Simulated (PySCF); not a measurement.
# C2HCl2F: a look at the electrons, part 3 of 4

For C2HCl2F, the scripts below pull one bond apart with RHF, UHF and CASSCF, analyse its density (charges, bond critical points, surface potential), see where an electron leaves and enters and treat its π system by CASSCF and NEVPT2.

PySCF 2.14.0; Gaussian basis, gas phase.

### Step 6. Removing and adding an electron (BLYP/aug-cc-pvdz)

The input, input.py:

```python
import numpy as np
from pyscf import gto, scf, dft
from pyscf.scf import atom_ks, atom_hf
from scipy.linalg import block_diag

def solve(mol, dm0=None, hcore=None):
    mf = (dft.UKS if mol.spin else dft.RKS)(mol, xc='blyp')
    mf.grids.level = 3
    mf = mf.density_fit(auxbasis='def2-universal-jkfit')
    mf.conv_tol, mf.max_cycle = 1e-8, 80
    if hcore is not None:
        mf.get_hcore = lambda *args: hcore
    mf.kernel(dm0)
    if not mf.converged:
        mf = mf.newton().run(mf.mo_coeff, mf.mo_occ, max_cycle=30)
    assert mf.converged, 'SCF not converged'
    return mf

mol = gto.M(atom='''
F      0.32883     1.48008     0.00000
C      0.45836     0.15413     0.00000
Cl     2.09129    -0.36242     0.00000
C     -0.57529    -0.67895     0.00000
Cl    -2.19855    -0.13321     0.00000
H     -0.43440    -1.74609     0.00000
''', basis='aug-cc-pvdz', charge=0, spin=0, verbose=4)
mf = solve(mol)
out = dict(e0=mf.e_tot, dm0=mf.make_rdm1(), c=mf.mo_coeff, occ=mf.mo_occ, eps=mf.mo_energy)
for name, dq, spin in [('cation', 1, 1), ('anion', -1, 1)]:
    ion = mol.copy().set(charge=mol.charge + dq, spin=spin).build()
    mi = solve(ion)
    if spin and dq > 0 and mol.nao < 130:
        c, _, stable, _ = mi.stability(return_status=True)
        if not stable:
            mi = solve(ion, mi.make_rdm1(c, mi.mo_occ))
    print(name, 'vertical energy change / eV', (mi.e_tot - mf.e_tot) * 27.211386)
    out.update({'e_' + name: mi.e_tot, 'dm_' + name: mi.make_rdm1(), 's2_' + name: mi.spin_square()[0], 'eps_' + name: mi.mo_energy, 'occ_' + name: mi.mo_occ})
# spherically averaged free atoms, for the promolecule
atm = atom_ks.get_atm_nrks(mol, xc='blyp')
pro = block_diag(*[(atm[a[0]][2] * atm[a[0]][3]) @ atm[a[0]][2].T for a in mol._atom])
np.savez('result.npz', pro=pro, **out)
```

Started as:

```sh
OMP_NUM_THREADS=1 python input.py
```

The program printed:

```text
[ENV] PYSCF_TMPDIR <dir>
[ENV] PYSCF_MAX_MEMORY 1375
[INPUT] verbose = 4
[INPUT] num. atoms = 6
[INPUT] num. electrons = 56
[INPUT] charge = 0
[INPUT] spin (= nelec alpha-beta = 2S) = 0
[INPUT] symmetry False subgroup None
[INPUT] Mole.unit = angstrom
[INPUT] Symbol           X                Y                Z      unit          X                Y                Z       unit  Magmom
[INPUT]  1 F      0.328830000000   1.480080000000   0.000000000000 AA    0.621398641541   2.796945842446   0.000000000000 Bohr   0.0
[INPUT]  2 C      0.458360000000   0.154130000000   0.000000000000 AA    0.866174866456   0.291263487579   0.000000000000 Bohr   0.0
[INPUT]  3 Cl     2.091290000000  -0.362420000000   0.000000000000 AA    3.951965347042  -0.684874542065   0.000000000000 Bohr   0.0
[INPUT]  4 C     -0.575290000000  -0.678950000000   0.000000000000 AA   -1.087140542201  -1.283029552273   0.000000000000 Bohr   0.0
[INPUT]  5 Cl    -2.198550000000  -0.133210000000   0.000000000000 AA   -4.154657371163  -0.251730417053   0.000000000000 Bohr   0.0
[INPUT]  6 H     -0.434400000000  -1.746090000000   0.000000000000 AA   -0.820897028511  -3.299631888842   0.000000000000 Bohr   0.0

nuclear repulsion = 258.480165581282
number of shells = 45
number of NR pGTOs = 216
number of NR cGTOs = 132
basis = aug-cc-pvdz
ecp = {}

******** <class 'pyscf.df.df_jk.DFRKS'> ********
method = DFRKS
initial guess = minao
damping factor = 0
level_shift factor = 0
DIIS = <class 'pyscf.scf.diis.CDIIS'>
diis_start_cycle = 1
diis_space = 8
diis_damp = 0
SCF conv_tol = 1e-08
SCF conv_tol_grad = None
SCF max_cycles = 80
direct_scf = False
XC library pyscf.dft.libxc version 7.0.0
    S. Lehtola, C. Steigemann, M. J.T. Oliveira, and M. A.L. Marques.,  SoftwareX 7, 1–5 (2018)
XC functionals = blyp
    A. D. Becke.,  Phys. Rev. A 38, 3098 (1988)
    C. Lee, W. Yang, and R. G. Parr.,  Phys. Rev. B 37, 785 (1988)
    B. Miehlich, A. Savin, H. Stoll, and H. Preuss.,  Chem. Phys. Lett. 157, 200 (1989)
radial grids:
    Treutler-Ahlrichs [JCP 102, 346 (1995); DOI:10.1063/1.469408] (M4) radial grids

becke partition: Becke, JCP 88, 2547 (1988); DOI:10.1063/1.454033
pruning grids: <function nwchem_prune at 0x716c4577dee0>
grids dens level: 3
symmetrized grids: False
atomic radii adjust function: <function treutler_atomic_radii_adjust at 0x716c4577e3e0>
small_rho_cutoff = 0
Set gradient conv threshold to 0.0001
Initial guess from minao.
tot grids = 90072
init E= -1097.66353908082
[... the frontier-level lines of each cycle are left out ...]
cycle= 1 E= -1096.96788122712  delta_E= 0.696  |g|= 0.46  |ddm|= 4.17
cycle= 2 E= -1096.82634320448  delta_E= 0.142  |g|= 0.954  |ddm|= 1.57
cycle= 3 E= -1097.00628457051  delta_E= -0.18  |g|= 0.122  |ddm|=  1.1
cycle= 4 E= -1097.00940218952  delta_E= -0.00312  |g|= 0.0698  |ddm|= 0.235
cycle= 5 E= -1097.01050149565  delta_E= -0.0011  |g|= 0.02  |ddm|= 0.0844
cycle= 6 E= -1097.01058426845  delta_E= -8.28e-05  |g|= 0.00507  |ddm|= 0.0342
cycle= 7 E= -1097.0105904096  delta_E= -6.14e-06  |g|= 0.00159  |ddm|= 0.00815
cycle= 8 E= -1097.01059108685  delta_E= -6.77e-07  |g|= 0.000346  |ddm|= 0.00226
cycle= 9 E= -1097.01059111712  delta_E= -3.03e-08  |g|= 0.000108  |ddm|= 0.000647
cycle= 10 E= -1097.01059112082  delta_E= -3.7e-09  |g|= 2.41e-05  |ddm|= 0.000165
Extra cycle  E= -1097.01059112064  delta_E= 1.8e-10  |g|= 3.39e-05  |ddm|= 7.18e-05
converged SCF energy = -1097.01059112064

******** <class 'pyscf.df.df_jk.DFUKS'> ********
method = DFUKS
initial guess = minao
damping factor = 0
level_shift factor = 0
DIIS = <class 'pyscf.scf.diis.CDIIS'>
diis_start_cycle = 1
diis_space = 8
diis_damp = 0
SCF conv_tol = 1e-08
SCF conv_tol_grad = None
SCF max_cycles = 80
direct_scf = False
number electrons alpha = 28  beta = 27
XC library pyscf.dft.libxc version 7.0.0
    S. Lehtola, C. Steigemann, M. J.T. Oliveira, and M. A.L. Marques.,  SoftwareX 7, 1–5 (2018)
XC functionals = blyp
    A. D. Becke.,  Phys. Rev. A 38, 3098 (1988)
    C. Lee, W. Yang, and R. G. Parr.,  Phys. Rev. B 37, 785 (1988)
    B. Miehlich, A. Savin, H. Stoll, and H. Preuss.,  Chem. Phys. Lett. 157, 200 (1989)
radial grids:
    Treutler-Ahlrichs [JCP 102, 346 (1995); DOI:10.1063/1.469408] (M4) radial grids

becke partition: Becke, JCP 88, 2547 (1988); DOI:10.1063/1.454033
pruning grids: <function nwchem_prune at 0x716c4577dee0>
grids dens level: 3
symmetrized grids: False
atomic radii adjust function: <function treutler_atomic_radii_adjust at 0x716c4577e3e0>
small_rho_cutoff = 0
Set gradient conv threshold to 0.0001
tot grids = 90072
init E= -1097.66353908082


cycle= 1 E= -1096.6023289389  delta_E= 1.06  |g|= 0.382  |ddm|= 2.95
cycle= 2 E= -1096.22935881765  delta_E= 0.373  |g|= 1.03  |ddm|= 2.05
cycle= 3 E= -1096.66646837791  delta_E= -0.437  |g|= 0.0936  |ddm|= 1.38
cycle= 4 E= -1096.66706852939  delta_E= -0.0006  |g|= 0.0822  |ddm|= 0.177
cycle= 5 E= -1096.670950346  delta_E= -0.00388  |g|= 0.0188  |ddm|= 0.114
cycle= 6 E= -1096.67113881811  delta_E= -0.000188  |g|= 0.00851  |ddm|= 0.0319
cycle= 7 E= -1096.6711869573  delta_E= -4.81e-05  |g|= 0.00191  |ddm|= 0.0129
cycle= 8 E= -1096.67118802196  delta_E= -1.06e-06  |g|= 0.00125  |ddm|= 0.00368
cycle= 9 E= -1096.67118883752  delta_E= -8.16e-07  |g|= 0.000226  |ddm|= 0.00153
...
method = AtomSphAverageRKS
initial guess = vsap
damping factor = 0
level_shift factor = 0
diis_start_cycle = 1
diis_space = 12
SCF conv_tol = 1e-09
SCF conv_tol_grad = None
SCF max_cycles = 50
direct_scf = True
direct_scf_tol = 1e-13
XC library pyscf.dft.libxc version 7.0.0
    S. Lehtola, C. Steigemann, M. J.T. Oliveira, and M. A.L. Marques.,  SoftwareX 7, 1–5 (2018)
XC functionals = blyp
    A. D. Becke.,  Phys. Rev. A 38, 3098 (1988)
    C. Lee, W. Yang, and R. G. Parr.,  Phys. Rev. B 37, 785 (1988)
    B. Miehlich, A. Savin, H. Stoll, and H. Preuss.,  Chem. Phys. Lett. 157, 200 (1989)
radial grids:
    Treutler-Ahlrichs [JCP 102, 346 (1995); DOI:10.1063/1.469408] (M4) radial grids

becke partition: Becke, JCP 88, 2547 (1988); DOI:10.1063/1.454033
pruning grids: <function nwchem_prune at 0x716c4577dee0>
grids dens level: 3
symmetrized grids: False
atomic radii adjust function: <function treutler_atomic_radii_adjust at 0x716c4577e3e0>
User specified grid scheme (100, 434)
small_rho_cutoff = 0
Set gradient conv threshold to 3.16228e-05
tot grids = 25232
init E= 158.778496096895
cycle= 1 E= 158.780968656512  delta_E= 0.00247  |g|=    0  |ddm|= 0.168
cycle= 2 E= 158.78714607047  delta_E= 0.00618  |g|=    0  |ddm|= 0.224
cycle= 3 E= 158.77447316093  delta_E= -0.0127  |g|=    0  |ddm|= 0.112
cycle= 4 E= 158.774643135486  delta_E= 0.00017  |g|=    0  |ddm|= 0.0399
cycle= 5 E= 158.77425467855  delta_E= -0.000388  |g|=    0  |ddm|= 0.02
cycle= 6 E= 158.774259440204  delta_E= 4.76e-06  |g|=    0  |ddm|= 0.0066
cycle= 7 E= 158.774248782186  delta_E= -1.07e-05  |g|=    0  |ddm|= 0.0033
cycle= 8 E= 158.774248915332  delta_E= 1.33e-07  |g|=    0  |ddm|= 0.00111
cycle= 9 E= 158.774248616318  delta_E= -2.99e-07  |g|=    0  |ddm|= 0.000553
cycle= 10 E= 158.774248620043  delta_E= 3.73e-09  |g|=    0  |ddm|= 0.000185
cycle= 11 E= 158.774248611589  delta_E= -8.45e-09  |g|=    0  |ddm|= 0.000113
cycle= 12 E= 158.774248611554  delta_E= -3.5e-11  |g|=    0  |ddm|= 4.56e-06
Extra cycle  E= 158.774248611559  delta_E= 4.58e-12  |g|=    0  |ddm|= 6.49e-06
Atomic HF for atom  F  converged. SCF energy = 158.774248611559

******** <class 'pyscf.scf.atom_ks.AtomSphAverageRKS'> ********
method = AtomSphAverageRKS
initial guess = vsap
damping factor = 0
level_shift factor = 0
diis_start_cycle = 1
diis_space = 12
SCF conv_tol = 1e-09
SCF conv_tol_grad = None
SCF max_cycles = 50
direct_scf = True
direct_scf_tol = 1e-13
XC library pyscf.dft.libxc version 7.0.0
    S. Lehtola, C. Steigemann, M. J.T. Oliveira, and M. A.L. Marques.,  SoftwareX 7, 1–5 (2018)
XC functionals = blyp
    A. D. Becke.,  Phys. Rev. A 38, 3098 (1988)
    C. Lee, W. Yang, and R. G. Parr.,  Phys. Rev. B 37, 785 (1988)
    B. Miehlich, A. Savin, H. Stoll, and H. Preuss.,  Chem. Phys. Lett. 157, 200 (1989)
radial grids:
    Treutler-Ahlrichs [JCP 102, 346 (1995); DOI:10.1063/1.469408] (M4) radial grids

becke partition: Becke, JCP 88, 2547 (1988); DOI:10.1063/1.454033
pruning grids: <function nwchem_prune at 0x716c4577dee0>
grids dens level: 3
symmetrized grids: False
atomic radii adjust function: <function treutler_atomic_radii_adjust at 0x716c4577e3e0>
User specified grid scheme (100, 434)
small_rho_cutoff = 0
Set gradient conv threshold to 3.16228e-05
tot grids = 24752
init E= 220.782765491285
cycle= 1 E= 220.739852340705  delta_E= -0.0429  |g|=    0  |ddm|= 0.75
cycle= 2 E= 220.735699413121  delta_E= -0.00415  |g|=    0  |ddm|= 0.664
cycle= 3 E= 220.688028289294  delta_E= -0.0477  |g|=    0  |ddm|= 0.327
cycle= 4 E= 220.687992615902  delta_E= -3.57e-05  |g|=    0  |ddm|= 0.0313
cycle= 5 E= 220.68789790945  delta_E= -9.47e-05  |g|=    0  |ddm|= 0.016
cycle= 6 E= 220.687897676992  delta_E= -2.32e-07  |g|=    0  |ddm|= 0.00269
cycle= 7 E= 220.687896984624  delta_E= -6.92e-07  |g|=    0  |ddm|= 0.00135
cycle= 8 E= 220.687896983572  delta_E= -1.05e-09  |g|=    0  |ddm|= 0.000181
cycle= 9 E= 220.687896980442  delta_E= -3.13e-09  |g|=    0  |ddm|= 7.88e-05
cycle= 10 E= 220.687896980432  delta_E= -1e-11  |g|=    0  |ddm|= 3.19e-06
Extra cycle  E= 220.687896980432  delta_E= -3.98e-13  |g|=    0  |ddm|= 3.56e-06
Atomic HF for atom  C  converged. SCF energy = 220.687896980432

******** <class 'pyscf.scf.atom_ks.AtomSphAverageRKS'> ********
method = AtomSphAverageRKS
initial guess = vsap
damping factor = 0
level_shift factor = 0
diis_start_cycle = 1
diis_space = 12
SCF conv_tol = 1e-09
SCF conv_tol_grad = None
SCF max_cycles = 50
direct_scf = True
direct_scf_tol = 1e-13
XC library pyscf.dft.libxc version 7.0.0
    S. Lehtola, C. Steigemann, M. J.T. Oliveira, and M. A.L. Marques.,  SoftwareX 7, 1–5 (2018)
XC functionals = blyp
    A. D. Becke.,  Phys. Rev. A 38, 3098 (1988)
    C. Lee, W. Yang, and R. G. Parr.,  Phys. Rev. B 37, 785 (1988)
    B. Miehlich, A. Savin, H. Stoll, and H. Preuss.,  Chem. Phys. Lett. 157, 200 (1989)
radial grids:
    Treutler-Ahlrichs [JCP 102, 346 (1995); DOI:10.1063/1.469408] (M4) radial grids

becke partition: Becke, JCP 88, 2547 (1988); DOI:10.1063/1.454033
pruning grids: <function nwchem_prune at 0x716c4577dee0>
grids dens level: 3
symmetrized grids: False
atomic radii adjust function: <function treutler_atomic_radii_adjust at 0x716c4577e3e0>
User specified grid scheme (100, 434)
small_rho_cutoff = 0
Set gradient conv threshold to 3.16228e-05
tot grids = 23744
init E= -201.652925686184
cycle= 1 E= -201.653450921917  delta_E= -0.000525  |g|=    0  |ddm|= 0.118
cycle= 2 E= -201.653557407082  delta_E= -0.000106  |g|=    0  |ddm|= 0.107
cycle= 3 E= -201.654339336594  delta_E= -0.000782  |g|=    0  |ddm|= 0.053
cycle= 4 E= -201.654339476291  delta_E= -1.4e-07  |g|=    0  |ddm|= 0.00355
cycle= 5 E= -201.654340354696  delta_E= -8.78e-07  |g|=    0  |ddm|= 0.00179
cycle= 6 E= -201.654340354886  delta_E= -1.9e-10  |g|=    0  |ddm|= 0.000133
Extra cycle  E= -201.654340355046  delta_E= -1.59e-10  |g|=    0  |ddm|= 0.000123
Atomic HF for atom  Cl  converged. SCF energy = -201.654340355046

******** <class 'pyscf.scf.atom_ks.AtomSphAverageRKS'> ********
method = AtomSphAverageRKS
initial guess = vsap
damping factor = 0
level_shift factor = 0
diis_start_cycle = 1
diis_space = 12
SCF conv_tol = 1e-09
SCF conv_tol_grad = None
SCF max_cycles = 50
direct_scf = True
direct_scf_tol = 1e-13
XC library pyscf.dft.libxc version 7.0.0
    S. Lehtola, C. Steigemann, M. J.T. Oliveira, and M. A.L. Marques.,  SoftwareX 7, 1–5 (2018)
XC functionals = blyp
    A. D. Becke.,  Phys. Rev. A 38, 3098 (1988)
    C. Lee, W. Yang, and R. G. Parr.,  Phys. Rev. B 37, 785 (1988)
    B. Miehlich, A. Savin, H. Stoll, and H. Preuss.,  Chem. Phys. Lett. 157, 200 (1989)
radial grids:
    Treutler-Ahlrichs [JCP 102, 346 (1995); DOI:10.1063/1.469408] (M4) radial grids

becke partition: Becke, JCP 88, 2547 (1988); DOI:10.1063/1.454033
pruning grids: <function nwchem_prune at 0x716c4577dee0>
grids dens level: 3
symmetrized grids: False
atomic radii adjust function: <function treutler_atomic_radii_adjust at 0x716c4577e3e0>
User specified grid scheme (100, 434)
small_rho_cutoff = 0
Set gradient conv threshold to 3.16228e-05
tot grids = 26240
init E= 258.043369746971
cycle= 1 E= 258.019958256474  delta_E= -0.0234  |g|=    0  |ddm|= 0.359
cycle= 2 E= 258.018603798884  delta_E= -0.00135  |g|=    0  |ddm|= 0.0883
cycle= 3 E= 258.018518945155  delta_E= -8.49e-05  |g|=    0  |ddm|= 0.0218
cycle= 4 E= 258.018513701208  delta_E= -5.24e-06  |g|=    0  |ddm|= 0.00545
cycle= 5 E= 258.018513375647  delta_E= -3.26e-07  |g|=    0  |ddm|= 0.00136
cycle= 6 E= 258.018513355456  delta_E= -2.02e-08  |g|=    0  |ddm|= 0.000338
cycle= 7 E= 258.018513354203  delta_E= -1.25e-09  |g|=    0  |ddm|= 8.41e-05
cycle= 8 E= 258.018513354131  delta_E= -7.21e-11  |g|=    0  |ddm|= 1.07e-05
Extra cycle  E= 258.018513354121  delta_E= -1e-11  |g|=    0  |ddm|= 7.52e-06
Atomic HF for atom  H  converged. SCF energy = 258.018513354121
```

Run time: 34 s. Hardware: 1 thread of AMD EPYC 9R45 (Zen 5), shared host; peak memory 0.51 GiB.

### Step 7. What the saved matrices give

Fukui function at fixed geometry.

f⁻ (Hirshfeld-condensed), largest first: Cl5 (0.31), Cl3 (0.27) and C4 (0.14); the vertical ionisation energy is 9.24 eV. Orbital relaxation makes it negative in places (0.14 e in all).

| atom | f⁻ | charge |
| --- | --- | --- |
| F1 | +0.10 | −0.07 |
| C2 | +0.12 | +0.07 |
| Cl3 | +0.27 | +0.01 |
| C4 | +0.14 | −0.07 |
| Cl5 | +0.31 | −0.01 |
| H6 | +0.06 | +0.06 |

[end of part 3 of 4]
